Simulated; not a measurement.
With PBE (plane waves, PAW), BaTiO3 in the cubic perovskite structure (Pm-3m) relaxes to a = 4.019 Å. Ba has 12 nearest neighbours from 2.84 Å (cuboctahedral); Ti has 6 nearest neighbours from 2.01 Å (octahedral). Its formation energy from the elements is -3.07 eV/atom, with no fitted shifts.

The Kohn–Sham gap is 1.79 eV (indirect). The valence maximum lies at R and the conduction minimum at Γ. Gap from PBE with spin–orbit coupling: 1.77 eV.

The bulk modulus is 163 GPa.

Measured, for comparison: gap (eV) 3.20 [temperature not stated; as given in Yu-ichiro Matsushita, Kazuma Nakamura, Atsushi Oshiyama, Physical Review B (2011), arXiv:1104.2769] against 1.79 (1.77 with spin–orbit coupling); a (Å) 4.001 [high temperature; as given in Yubo Zhang, Jianwei Sun, John P. Perdew et al., Physical review. B. (2017), arXiv:1702.04817] against 4.019; B₀ (GPa) 162 [temperature not stated; as given in Yu-ichiro Matsushita, Kazuma Nakamura, Atsushi Oshiyama, Physical Review B (2011), arXiv:1104.2769] against 163. The calculation is for a static lattice.

This is a known high-temperature phase of the composition, computed here at zero pressure and temperature. Symmetry was held in the PBE relaxation; its stability against distortions is not shown here. The run is not spin-polarised. The references are the lowest solids computed at this level, not always the standard phases (solids in place of the gases). Scalar-relativistic: spin–orbit coupling is off unless named, which matters more the heavier the elements.

Potentials: the earlier of the program's two PAW sets.
